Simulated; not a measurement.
**H3O (doublet): correlated methods under varied settings at distance O1–H3 along a hydrogen transfer = 1.432 Å**

Aim: run H3O (doublet) at one geometry under a spread of methods and options, and see what each costs and gives.

Program: an electronic-structure code, Gaussian basis. Level of theory: the settings change from run to run. These are calculated values, not measurements.

10 further runs of the same task are left out: 2 for a mislabelled method, 4 that didn't finish, 4 set aside as unsound or not needed.

### Step 1. What is computed

The geometry derives from fragments relaxed apart (PBE0/def2-TZVP) and kept rigid, so it is no stationary point. A hydrogen atom is moved between rigid fragments.

4 atoms, charge 0, spin multiplicity 2.

Atoms are counted from 1 here; the program's logs count them from 0.

Bond lengths: O1–H2 0.960 Å, H3–H4 0.745 Å.

### Step 2. MP2 on ROHF/def2-SVPD

in.yaml reads:

```yaml
crystal:
  periodic: [false, false, false]
  atoms:
    - {symbol: O, position_ang: [-0.178012, -0.049094, 0.000000]}
    - {symbol: H, position_ang: [-0.427322, 0.877481, 0.000000]}
    - {symbol: H, position_ang: [1.253988, -0.049094, 0.000000]}
    - {symbol: H, position_ang: [1.998988, -0.049094, 0.000000]}
basis:
  gaussian: {orbitals: def2-SVPD}
magnetization: {spin_polarized: false, initial_magnetization: 1}
correlation: {method: mp2, electrons: outside_noble_gas}
```

Started as:

```sh
$ dft run in.yaml --threads 1 --pin off --events-out ev --progress --plain --max-ram 2393MiB
```

What it wrote:

```text
Functional definition: HF
  name "HF"
  cite "Fock, Z. Phys. 61, 126 (1930) doi:10.1007/BF01340294"
  parent pbe
  exchange = exact_x
  correlation = 0
458 factors; integrals over basis functions are off by at most 1.2e-3 eV
mean field evaluation 1: about -2077.2124 eV, gradient 2.4e1 eV
mean field evaluation 2: about -2077.2130 eV, gradient 2.4e1 eV
mean field evaluation 4: about -2079.5017 eV, gradient 3.5e0 eV
mean field evaluation 8: about -2079.7401 eV, gradient 4.8e-1 eV
mean field evaluation 16: about -2079.3050 eV, gradient 1.0e-1 eV
mean field evaluation 32: about -2079.6960 eV, gradient 8.9e-1 eV
mean field -2079.74310898 eV, -76.4291495545 hartree, gradient 4.4e-6 eV, S^2 0.750000; 6 other end points of the search recorded, 0 dependent functions left out
mean field evaluation 64: about -2079.5238 eV, gradient 5.6e0 eV
1 core orbitals not correlated: weight in the atoms' cores, before any rotation towards them, 1.000 or more for the frozen orbitals, at most 0.000 for the correlated occupied ones
reference -2079.74310898 eV, -76.4291495545 hartree; 5, 4 occupied and 41, 42 virtual orbitals, 458 factors
second order -5.44559332 eV of doubles, -0.10678386 eV of singles
Total energy: -2085.29548616 eV, -76.6331956524 hartree
```

Run time: 0.57 s. Hardware: 1 thread of Arm Neoverse V1, shared host.

### Step 3. CCSDT(Q)/6-31G

in.yaml: that of step 2 with these lines changed.

```diff
@@ -8,4 +8,5 @@
 basis:
-  gaussian: {orbitals: def2-SVPD}
-magnetization: {spin_polarized: false, initial_magnetization: 1}
-correlation: {method: mp2, electrons: outside_noble_gas}
+  gaussian: {orbitals: 6-31G}
+magnetization: {spin_polarized: true, initial_magnetization: 1}
+hamiltonian: {xc: {name: r2SCAN}}
+correlation: {method: ccsdt_q, electrons: outside_noble_gas}
```

Launched as before.

What it wrote:

```text
Functional definition: r2SCAN
  name "r2SCAN"
  cite "Furness, Kaplan, Ning, Perdew & Sun, J. Phys. Chem. Lett. 11, 8208 (2020) doi:10.1021/acs.jpclett.0c02405"
  cite "Furness, Kaplan, Ning, Perdew & Sun, J. Phys. Chem. Lett. 11, 9248 (2020) doi:10.1021/acs.jpclett.0c03077"
  parent r2scan
  parameter k0 = 0.174
  parameter k1 = 0.065
  parameter a1 = 4.9479
  exchange = r2scan_x(k0 = k0, k1 = k1, a1 = a1)
  correlation = r2scan_c
267 factors; integrals over basis functions are off by at most 6.4e-8 eV
mean field evaluation 1: about -2088.4235 eV, gradient 2.4e1 eV
mean field evaluation 2: about -2088.4153 eV, gradient 2.4e1 eV
mean field evaluation 4: about -2090.6685 eV, gradient 6.7e-1 eV
mean field evaluation 8: about -2090.6723 eV, gradient 1.3e-2 eV
mean field evaluation 16: about -2090.6723 eV, gradient 4.8e-6 eV
mean field -2090.67231010 eV, -76.8307902877 hartree, gradient 4.8e-6 eV, S^2 0.755620; 3 other end points of the search recorded, 0 dependent functions left out
1 core orbitals not correlated: weight in the atoms' cores, before any rotation towards them, 1.000 or more for the frozen orbitals, at most 0.000 for the correlated occupied ones
reference -2080.34677742 eV, -76.4513339605 hartree; 5, 4 occupied and 9, 10 virtual orbitals, 267 factors
second order -3.34193997 eV of doubles, -0.18598961 eV of singles
cycle   1  -3.61714244 eV  change   -8.8e-2 eV  update   4.6e-2
cycle   2  -3.77070753 eV  change   -1.5e-1 eV  update   2.0e-2
cycle   3  -3.83761452 eV  change   -6.7e-2 eV  update   8.8e-3
cycle   4  -3.83932363 eV  change   -1.7e-3 eV  update   2.9e-3
cycle   5  -3.83968661 eV  change   -3.6e-4 eV  update   1.3e-3
cycle   6  -3.84004272 eV  change   -3.6e-4 eV  update   6.0e-4
cycle   7  -3.84021178 eV  change   -1.7e-4 eV  update   2.9e-4
cycle   8  -3.84017899 eV  change    3.3e-5 eV  update   1.3e-4
cycle   9  -3.84016737 eV  change    1.2e-5 eV  update   4.0e-5
cycle  10  -3.84015578 eV  change    1.2e-5 eV  update   2.1e-5
cycle  11  -3.84016629 eV  change   -1.1e-5 eV  update   1.2e-5
cycle  12  -3.84016539 eV  change    9.0e-7 eV  update   5.8e-6
cycle  13  -3.84016416 eV  change    1.2e-6 eV  update   2.5e-6
cycle  14  -3.84016290 eV  change    1.3e-6 eV  update   1.1e-6
cycle  15  -3.84016273 eV  change    1.7e-7 eV  update   4.4e-7
perturbative correction -0.00801006 eV, -0.0002943644 hartree
Total energy: -2084.19495021 eV, -76.5927517022 hartree
```

Wall time 3 s (1 thread of Arm Neoverse V1, shared host).

From the report: ⟨S²⟩ of the determinant 0.756 (pure doublet: 0.75); correlation -3.8482 eV; T1 0.020; largest double amplitude 0.05. The orbitals are Kohn-Sham ones, so correlation energy and T1 don't compare with those on Hartree-Fock orbitals.

### Step 4. BCCD on ROHF/6-31++G**

in.yaml reads:

```yaml
crystal:
  periodic: [false, false, false]
  atoms:
    - {symbol: O, position_ang: [-0.178012, -0.049094, 0.000000]}
    - {symbol: H, position_ang: [-0.427322, 0.877481, 0.000000]}
    - {symbol: H, position_ang: [1.253988, -0.049094, 0.000000]}
    - {symbol: H, position_ang: [1.998988, -0.049094, 0.000000]}
basis:
  gaussian: {orbitals: "6-31++G**"}
magnetization: {spin_polarized: false, initial_magnetization: 1}
correlation: {method: bccd, electrons: outside_noble_gas}
accuracy: high
scf: {lower_state_search: off}
output: {forces: true}
```

The command is unchanged.

What it wrote:

```text
Functional definition: HF
  name "HF"
  cite "Fock, Z. Phys. 61, 126 (1930) doi:10.1007/BF01340294"
  parent pbe
  exchange = exact_x
  correlation = 0
these checks for a lower state are left out or cut short: starts, cluster_reference, orbital_swaps, neighbouring_geometries, increment
658 factors; integrals over basis functions are off by at most 3.6e-9 eV
mean field evaluation 1: about -2078.8139 eV, gradient 2.5e1 eV
mean field evaluation 2: about -2078.8155 eV, gradient 2.5e1 eV
mean field evaluation 4: about -2081.2175 eV, gradient 3.5e0 eV
mean field evaluation 8: about -2081.4376 eV, gradient 4.4e-1 eV
mean field evaluation 16: about -2081.4406 eV, gradient 5.8e-8 eV
mean field -2081.44057933 eV, -76.4915304394 hartree, gradient 5.8e-8 eV, S^2 0.750000; 0 other end points of the search recorded, 0 dependent functions left out
1 core orbitals not correlated: weight in the atoms' cores, before any rotation towards them, 1.000 or more for the frozen orbitals, at most 0.000 for the correlated occupied ones
reference -2081.44057933 eV, -76.4915304394 hartree; 5, 4 occupied and 31, 32 virtual orbitals, 658 factors
second order -5.08466484 eV of doubles, -0.09913904 eV of singles
cycle   1  -5.57309496 eV  change   -3.9e-1 eV  update   6.3e-2
cycle   2  -5.75532433 eV  change   -1.8e-1 eV  update   2.6e-2
cycle   3  -5.80567814 eV  change   -5.0e-2 eV  update   1.7e-2
cycle   4  -5.79418443 eV  change    1.1e-2 eV  update   9.0e-3
cycle   5  -5.78862067 eV  change    5.6e-3 eV  update   3.5e-3
cycle   6  -5.78915550 eV  change   -5.3e-4 eV  update   1.9e-3
cycle   7  -5.78852330 eV  change    6.3e-4 eV  update   9.0e-4
cycle   8  -5.78883009 eV  change   -3.1e-4 eV  update   4.3e-4
cycle   9  -5.78881937 eV  change    1.1e-5 eV  update   2.0e-4
cycle  10  -5.78874642 eV  change    7.3e-5 eV  update   7.4e-5
cycle  11  -5.78877192 eV  change   -2.5e-5 eV  update   2.6e-5
cycle  12  -5.78876930 eV  change    2.6e-6 eV  update   1.1e-5
cycle  13  -5.78877264 eV  change   -3.3e-6 eV  update   4.5e-6
cycle  14  -5.78877273 eV  change   -8.6e-8 eV  update   1.8e-6
cycle  15  -5.78877211 eV  change    6.2e-7 eV  update   6.7e-7
cycle  16  -5.78877200 eV  change    1.1e-7 eV  update   2.4e-7
cycle  17  -5.78877202 eV  change   -1.6e-8 eV  update   1.1e-7
cycle  18  -5.78877207 eV  change   -5.3e-8 eV  update   4.9e-8
cycle  19  -5.78877213 eV  change   -6.0e-8 eV  update   3.0e-8
cycle  20  -5.78877213 eV  change   -5.0e-9 eV  update   2.1e-8
cycle  21  -5.78877201 eV  change    1.2e-7 eV  update   5.3e-8
cycle  22  -5.78877202 eV  change   -9.5e-9 eV  update   1.5e-8
cycle  23  -5.78877202 eV  change    4.8e-9 eV  update   5.1e-9
cycle  24  -5.78877202 eV  change    1.1e-9 eV  update   1.7e-9
cycle  25  -5.78877202 eV  change   2.4e-10 eV  update  5.9e-10
the calculation of the forces begins
Total energy: -2087.22935135 eV, -76.7042638872 hartree
Atom 0 at    -0.178012    -0.049094     0.000000 Å, force    -0.970890    -0.985619     0.000000 eV/Å
Atom 1 at    -0.427322     0.877481     0.000000 Å, force    -0.009039     0.904551    -0.000000 eV/Å
Atom 2 at     1.253988    -0.049094     0.000000 Å, force    -0.148489    -0.054568    -0.000000 eV/Å
Atom 3 at     1.998988    -0.049094     0.000000 Å, force     1.128417     0.135636     0.000000 eV/Å
Dipole moment:    -0.012385     0.356448     0.000000 e Å
Checks for a lower state left out: starts, cluster_reference, orbital_swaps, neighbouring_geometries, increment
```

It took 4.5 s on 1 thread of Arm Neoverse V1, shared host.

From the report: correlation -5.7888 eV; largest double amplitude 0.04.

### Step 5. The runs in one table

Where basis and cores are those of an earlier FCI/6-31G run (-2084.2053 eV), and the state is the same kind, the miss against it is given.

| level | correlated | functions | energy (eV) | from FCI (meV) | time |
| --- | --- | --- | --- | --- | --- |
| MP2 on ROHF/def2-SVPD | outside noble gas | 47 | -2085.2955 |  | 0.57 s |
| CCSDT(Q)/6-31G (on r2SCAN orbitals) | outside noble gas | 15 | -2084.1950 | 10.3 | 3 s |
| BCCD on ROHF/6-31++G** | outside noble gas | 37 | -2087.2294 |  | 4.5 s |

### Step 6. Results

```
quantity                          value
    runs                              3
quickest  MP2 on ROHF/def2-SVPD, 0.57 s
 slowest  BCCD on ROHF/6-31++G**, 4.5 s
```

**Reading.** Total energies in different bases, with other cores or another treatment of relativity can't be set against each other. BCCD on ROHF/6-31++G** took 8 times as long as MP2 on ROHF/def2-SVPD; the jobs differ in more than the method. Cores frozen from Kohn-Sham orbitals shift the total energy.
